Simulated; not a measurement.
# Property card for TaS₃

TaS$_{3}$:
```yaml
crystal:
  lattice:
    - [9.62919, 0.00000, 0.00000]
    - [0.00000, 3.35155, 0.00000]
    - [-4.56818, 0.00000, 14.10748]
  atoms:
    - { symbol: Ta, position: [0.47745, 0.75000, 0.11807] }
    - { symbol: Ta, position: [0.52255, 0.25000, 0.88193] }
    - { symbol: Ta, position: [0.10635, 0.75000, 0.79754] }
    - { symbol: Ta, position: [0.89365, 0.25000, 0.20246] }
    - { symbol: Ta, position: [0.15914, 0.75000, 0.45901] }
    - { symbol: Ta, position: [0.84086, 0.25000, 0.54099] }
    - { symbol: S, position: [0.37389, 0.75000, 0.93584] }
    - { symbol: S, position: [0.62611, 0.25000, 0.06416] }
    - { symbol: S, position: [0.72561, 0.75000, 0.90004] }
    - { symbol: S, position: [0.27439, 0.25000, 0.09996] }
    - { symbol: S, position: [0.56415, 0.75000, 0.76686] }
    - { symbol: S, position: [0.43585, 0.25000, 0.23314] }
    - { symbol: S, position: [0.91400, 0.75000, 0.08552] }
    - { symbol: S, position: [0.08600, 0.25000, 0.91448] }
    - { symbol: S, position: [0.09222, 0.75000, 0.27713] }
    - { symbol: S, position: [0.90778, 0.25000, 0.72287] }
    - { symbol: S, position: [0.72959, 0.75000, 0.24598] }
    - { symbol: S, position: [0.27041, 0.25000, 0.75402] }
    - { symbol: S, position: [0.66331, 0.75000, 0.56828] }
    - { symbol: S, position: [0.33669, 0.25000, 0.43172] }
    - { symbol: S, position: [0.03933, 0.75000, 0.59342] }
    - { symbol: S, position: [0.96067, 0.25000, 0.40658] }
    - { symbol: S, position: [0.67621, 0.75000, 0.43148] }
    - { symbol: S, position: [0.32379, 0.25000, 0.56852] }
```

Space group P2_1/m (No. 11); conventional cell a = 9.629 Å, b = 3.352 Å, c = 14.829 Å, α = γ = 90.00°, β = 107.94°.

Method: plane-wave PAW r²SCAN+D4. The cell and atoms are relaxed at this level. Other levels are named where they apply.

### Cell and energy

```json
{
  "volume_per_atom": "18.97 Å³",
  "density": "6.06 g/cm³",
  "Formation energy from the elements (no fitted shifts)": "-0.97 eV/atom"
}
```

### Electronic structure

```json
{
 "electronic_character": "metallic (no gap)",
 "Density of states at the Fermi level": "0.10 states/eV per atom (mean over ±0.08 eV)",
 "Gap with spin–orbit coupling": "none (metallic)"
}
```

### Mechanics

```json
{
 "Bulk modulus (Birch–Murnaghan fit)": "32.6 GPa",
 "Pressure derivative B′": "13.3"
}
```

### Charges

```json
{
  "bader_charges": "Ta +2.01 to +2.15, S -0.96 to -0.36 e"
}
```

Measured values beside these (the calculation is for a static lattice, so differences also hold thermal and zero-point effects unless the basis says static lattice):

```tsv
quantity	measured	r²SCAN+D4	basis and source
gap (eV)	0.18	0.00 (0.00 with spin–orbit coupling)	Peierls (charge-density-wave) gap 2Δ*, photoconduction spectrum; not a band gap of the undistorted cell; 0 K or low temperature; as given in V.E. Minakova, V.F. Nasretdinova, S.V. Zaitsev-Zotov, Physica B Condensed Matter (2014), arXiv:1411.0167
```

The first step of the workflow began from a Materials Project structure, measured or hypothetical; the Crystallography Open Database files this formula in space group No. 11, but the cells were not matched. Whether it is the stable phase at ambient conditions was not checked. Symmetry was held in the r²SCAN+D4 relaxation; whether a distortion lowers the energy is not shown. No spin polarisation was allowed. The references are the lowest solids computed at this level, not always the standard phases. Spin–orbit coupling is left out wherever it is not named.

Potentials: the later of the program's two PAW sets.
